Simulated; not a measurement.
# NH (triplet): correlated methods under varied settings at distance N1–H2 = 1.952 Å

Aim: run NH (triplet) at one geometry under a spread of methods and options, and see what each costs and gives.

Method: the settings change from run to run; program: unnamed code, Gaussian basis.

16 further runs of the same task are left out: 1 for a known fault of the program, 12 that didn't finish, 3 set aside as unsound or not needed.

## 1. The geometry

The geometry derives from a PBE0/def2-TZVP stationary point (not a proven minimum). One bond is set to the value named and the two fragments are kept rigid.

2 atoms, charge 0, spin multiplicity 3.

Atoms are counted from 1 here; the program's logs count them from 0.

No contacts short enough for the rule that draws bonds.

## 2. BCCD(T) on ROHF/def2-SVP

File in.yaml:

```yaml
crystal:
  periodic: [false, false, false]
  atoms:
    - {symbol: N, position_ang: [0.000000, 0.000000, 0.000000]}
    - {symbol: H, position_ang: [0.000000, 0.000000, 1.952000]}
basis:
  gaussian: {orbitals: def2-SVP}
magnetization: {spin_polarized: false, initial_magnetization: 2}
correlation: {method: bccd_t, electrons: all}
```

Launch:

```console
$ dft run in.yaml --threads 1 --pin off --events-out ev --progress --plain --max-ram 2393MiB
```

What it wrote, cut to the lines that bear on the results:

```text
Functional definition: HF
  name "HF"
  cite "Fock, Z. Phys. 61, 126 (1930) doi:10.1007/BF01340294"
  parent pbe
[...]
191 factors; integrals over basis functions are off by at most 7.4e-4 eV
[...]
mean field -1489.58343732 eV, -54.7411816455 hartree, gradient 1.1e-6 eV, S^2 2.000000; 9 other end points of the search recorded, 0 dependent functions left out
[...]
determinant -1489.58343732 eV, -54.7411816455 hartree, with singles and doubles -1494.73781616 eV, -54.9306015742 hartree
determinant -1488.27624811 eV, -54.6931433283 hartree, with singles and doubles -1491.46197357 eV, -54.8102165794 hartree
determinant -1487.85093885 eV, -54.6775135010 hartree, with singles and doubles -1491.09254663 eV, -54.7966403899 hartree
determinant -1487.53967568 eV, -54.6660747907 hartree, with singles and doubles -1490.75086960 eV, -54.7840839907 hartree
determinant -1489.58343732 eV, -54.7411816455 hartree, with singles and doubles -1494.73935885 eV, -54.9306582671 hartree
[...]
determinant -1489.26450514 eV, -54.7294611041 hartree, with singles and doubles -1494.82026965 eV, -54.9336316842 hartree
determinant -1489.26450514 eV, -54.7294611041 hartree, with singles and doubles -1494.73612922 eV, -54.9305395804 hartree
unrestricted determinant -1492.16187966 eV, -54.8359376537 hartree, S^2 2.8630
reference -1489.58343732 eV, -54.7411816455 hartree; 5, 3 occupied and 14, 16 virtual orbitals, 191 factors
second order -3.59705096 eV of doubles, -0.13199532 eV of singles
cycle   1  -5.23713963 eV  change   -8.1e-2 eV  update   3.9e-2
[...]
cycle  16  -5.22858154 eV  change   -3.1e-6 eV  update   1.7e-6
perturbative correction -0.09114651 eV, -0.0033495726 hartree
WARN: these amplitudes may be one of several solutions (largest doubles amplitude 0.21, level shift 1.77 eV)
Total energy: -1494.90316537 eV, -54.9366780457 hartree
```

It took 1.4 s on 1 thread of Arm Neoverse N1, shared host.

From the report: correlation -5.3197 eV; largest double amplitude 0.21. The report flags that the cluster equations may have other roots.

## 3. NEVPT2(4,4)/aug-cc-pVDZ

File in.yaml:

```yaml
crystal:
  periodic: [false, false, false]
  atoms:
    - {symbol: N, position_ang: [0.000000, 0.000000, 0.000000]}
    - {symbol: H, position_ang: [0.000000, 0.000000, 1.952000]}
basis:
  gaussian: {orbitals: aug-cc-pVDZ}
magnetization: {spin_polarized: false, initial_magnetization: 2}
correlation: {method: sc_nevpt2, electrons: all, active_space: {window: {electrons: 4, orbitals: 4}, states: [{multiplicity: 3, weights: [1, 1]}, {multiplicity: 5, weights: [1]}], root: 1}}
output: {forces: true}
```

Launched as before.

What it wrote, cut to the lines that bear on the results:

```text
Functional definition: HF
  name "HF"
  cite "Fock, Z. Phys. 61, 126 (1930) doi:10.1007/BF01340294"
  parent pbe
[...]
519 factors; integrals over basis functions are off by at most 2.1e-7 eV
[...]
mean field -1491.22483811 eV, -54.8015020120 hartree, gradient 2.6e-6 eV, S^2 2.000000; 8 other end points of the search recorded, 0 dependent functions left out
reference -1491.22483811 eV, -54.8015020120 hartree; 5, 3 occupied and 27, 29 virtual orbitals, 519 factors
state -1493.89501131 eV, -54.8996290673 hartree
state -1490.56284227 eV, -54.7771741136 hartree
state -1493.89501131 eV, -54.8996290673 hartree; corrected -1496.27573670 eV, -54.9871191117 hartree
state -1490.56284227 eV, -54.7771741136 hartree; corrected -1493.14300298 eV, -54.8719932707 hartree
state -1492.95278669 eV, -54.8650029512 hartree
state -1492.95278669 eV, -54.8650029512 hartree; corrected -1495.20400811 eV, -54.9477338124 hartree
[...]
Total energy: -1493.14300298 eV, -54.8719932707 hartree
Atom 0 at     0.000000     0.000000     0.000000 Å, force     0.000000    -0.000000     0.054859 eV/Å
Atom 1 at     0.000000     0.000000     1.952000 Å, force    -0.000000     0.000000    -0.054859 eV/Å
Dipole moment:     0.000000    -0.000000     0.047924 e Å
```

It took 0.99 s on 1 thread of Arm Neoverse N1, shared host.

From the report: 10 determinants; active occupations (of the averaged states) 1.21, 1.09, 1.00, 0.70.

## 4. CCSDT(Q) on ROHF/aug-cc-pVDZ

File in.yaml:

```yaml
crystal:
  periodic: [false, false, false]
  atoms:
    - {symbol: N, position_ang: [0.000000, 0.000000, 0.000000]}
    - {symbol: H, position_ang: [0.000000, 0.000000, 1.952000]}
basis:
  gaussian: {orbitals: aug-cc-pVDZ}
magnetization: {spin_polarized: false, initial_magnetization: 2}
correlation: {method: ccsdt_q, electrons: all}
accuracy: high
```

The command is unchanged.

What it wrote, cut to the lines that bear on the results:

```text
Functional definition: HF
  name "HF"
  cite "Fock, Z. Phys. 61, 126 (1930) doi:10.1007/BF01340294"
  parent pbe
[...]
555 factors; integrals over basis functions are off by at most 3.5e-9 eV
[...]
mean field -1491.22483812 eV, -54.8015020123 hartree, gradient 3.0e-8 eV, S^2 2.000000; 9 other end points of the search recorded, 0 dependent functions left out
[...]
determinant -1491.22483812 eV, -54.8015020123 hartree, with singles and doubles -1496.55518140 eV, -54.9973885151 hartree
determinant -1489.95053142 eV, -54.7546721049 hartree, with singles and doubles -1493.43565228 eV, -54.8827479341 hartree
determinant -1489.47300944 eV, -54.7371234957 hartree, with singles and doubles -1492.94687706 eV, -54.8647857762 hartree
determinant -1489.18956509 eV, -54.7267071082 hartree, with singles and doubles -1492.58865660 eV, -54.8516214170 hartree
determinant -1491.22483812 eV, -54.8015020123 hartree, with singles and doubles -1496.57113590 eV, -54.9979748321 hartree
determinant -1490.87319246 eV, -54.7885792727 hartree, with singles and doubles -1496.55051339 eV, -54.9972169687 hartree
determinant -1490.87319246 eV, -54.7885792727 hartree, with singles and doubles -1496.55829693 eV, -54.9975030087 hartree
determinant -1491.22483812 eV, -54.8015020123 hartree, with singles and doubles -1496.56072831 eV, -54.9975923602 hartree
unrestricted determinant -1493.71619416 eV, -54.8930576582 hartree, S^2 2.8603
reference -1491.22483812 eV, -54.8015020123 hartree; 5, 3 occupied and 27, 29 virtual orbitals, 555 factors
second order -3.81722155 eV of doubles, -0.13376603 eV of singles
cycle   1  -4.57239791 eV  change   -6.2e-1 eV  update   1.1e-1
[...]
cycle  36  -5.59456324 eV  change  -4.4e-10 eV  update  3.9e-10
perturbative correction -0.01838935 eV, -0.0006757960 hartree
Total energy: -1496.83779070 eV, -55.0077742152 hartree
```

Wall time 18 s (1 thread of Arm Neoverse N1, shared host).

From the report: correlation -5.6130 eV; T1 0.077; largest double amplitude 0.26.

## 5. CISD/aug-cc-pVDZ

Changes to in.yaml since step 4:

```diff
@@ -8,3 +8,3 @@
 magnetization: {spin_polarized: false, initial_magnetization: 2}
-correlation: {method: ccsdt_q, electrons: all}
+correlation: {active_space: {ras: {orbitals: [2, 2, 27], electrons: 6, max_holes: 2, max_particles: 2}, fixed_orbitals: true}}
 accuracy: high
```

Same command.

What it wrote:

```text
Functional definition: HF
  name "HF"
  cite "Fock, Z. Phys. 61, 126 (1930) doi:10.1007/BF01340294"
  parent pbe
  exchange = exact_x
  correlation = 0
555 factors; integrals over basis functions are off by at most 3.5e-9 eV
mean field evaluation 1: about -1490.5353 eV, gradient 7.3e0 eV
mean field evaluation 2: about -1490.5353 eV, gradient 7.3e0 eV
mean field evaluation 4: about -1491.2008 eV, gradient 1.8e0 eV
mean field evaluation 8: about -1491.2248 eV, gradient 1.2e-4 eV
mean field evaluation 16: about -1488.4114 eV, gradient 1.6e1 eV
mean field evaluation 32: about -1489.9505 eV, gradient 9.6e-8 eV
mean field evaluation 64: about -1486.0470 eV, gradient 8.8e0 eV
mean field -1491.22483812 eV, -54.8015020123 hartree, gradient 3.0e-8 eV, S^2 2.000000; 8 other end points of the search recorded, 0 dependent functions left out
reference -1491.22483812 eV, -54.8015020123 hartree; 5, 3 occupied and 27, 29 virtual orbitals, 555 factors
state -1496.21211271 eV, -54.9847809731 hartree
Total energy: -1496.21211271 eV, -54.9847809731 hartree
```

Wall time 1.5 s (1 thread of Arm Neoverse N1, shared host).

From the report: 7,600 determinants.

## 6. NEVPT2(6,7)/6-31G

File in.yaml:

```yaml
crystal:
  periodic: [false, false, false]
  atoms:
    - {symbol: N, position_ang: [0.000000, 0.000000, 0.000000]}
    - {symbol: H, position_ang: [0.000000, 0.000000, 1.952000]}
basis:
  gaussian: {orbitals: 6-31G}
magnetization: {spin_polarized: false, initial_magnetization: 2}
correlation: {method: sc_nevpt2, electrons: outside_noble_gas, active_space: {window: {electrons: 6, orbitals: 7}, states: [{multiplicity: 3, weights: [1, 1]}, {multiplicity: 5, weights: [1]}]}}
```

Same command.

What it wrote, cut to the lines that bear on the results:

```text
Functional definition: HF
  name "HF"
  cite "Fock, Z. Phys. 61, 126 (1930) doi:10.1007/BF01340294"
  parent pbe
[...]
235 factors; integrals over basis functions are off by at most 3.6e-8 eV
[...]
mean field -1490.84752740 eV, -54.7876360993 hartree, gradient 3.0e-6 eV, S^2 2.000000; 8 other end points of the search recorded, 0 dependent functions left out
reference -1490.84752740 eV, -54.7876360993 hartree; 5, 3 occupied and 6, 8 virtual orbitals, 235 factors
state -1494.15135799 eV, -54.9090496340 hartree
state -1490.96128380 eV, -54.7918165697 hartree
state -1494.15135799 eV, -54.9090496340 hartree; corrected -1494.65098387 eV, -54.9274105463 hartree
state -1490.96128380 eV, -54.7918165697 hartree; corrected -1491.34178567 eV, -54.8057997557 hartree
state -1493.11199124 eV, -54.8708536104 hartree
state -1493.11199124 eV, -54.8708536104 hartree; corrected -1493.61381375 eV, -54.8892952474 hartree
Total energy: -1493.20219443 eV, -54.8741685165 hartree
```

It took 12 s on 1 thread of Arm Neoverse N1, shared host.

From the report: 617 determinants; active occupations (of the averaged states) 1.99, 1.26, 1.16, 1.00, 0.58, 0.01, 0.01.

## 7. The runs in one table

Where basis and cores are those of an earlier FCI/aug-cc-pVDZ run (-1496.7907 eV), and the state is the same kind, the miss against it is given. † marks a result that the program doubts.

```csv
level,correlated,functions,energy (eV),from FCI (meV),time
BCCD(T) on ROHF/def2-SVP †,all,19,-1494.9032,,1.4 s
"NEVPT2(4,4)/aug-cc-pVDZ (excited root 1 of an average)",all,32,-1493.1430,,0.99 s
CCSDT(Q) on ROHF/aug-cc-pVDZ,all,32,-1496.8378,,18 s
CISD/aug-cc-pVDZ,outside noble gas,32,-1496.2121,578.6,1.5 s
"NEVPT2(6,7)/6-31G (mean of several states)",outside noble gas,11,-1493.2022,,12 s
```

## 8. What came out

| quantity | value |
| --- | --- |
| runs | 5 |
| quickest | NEVPT2(4,4)/aug-cc-pVDZ (excited root 1 of an average), 0.99 s |
| slowest | CCSDT(Q) on ROHF/aug-cc-pVDZ, 18 s |

In words: Total energies in different bases, with other cores or another treatment of relativity can't be set against each other. CCSDT(Q) on ROHF/aug-cc-pVDZ took 18 times as long as NEVPT2(4,4)/aug-cc-pVDZ (excited root 1 of an average); the jobs differ in more than the method.
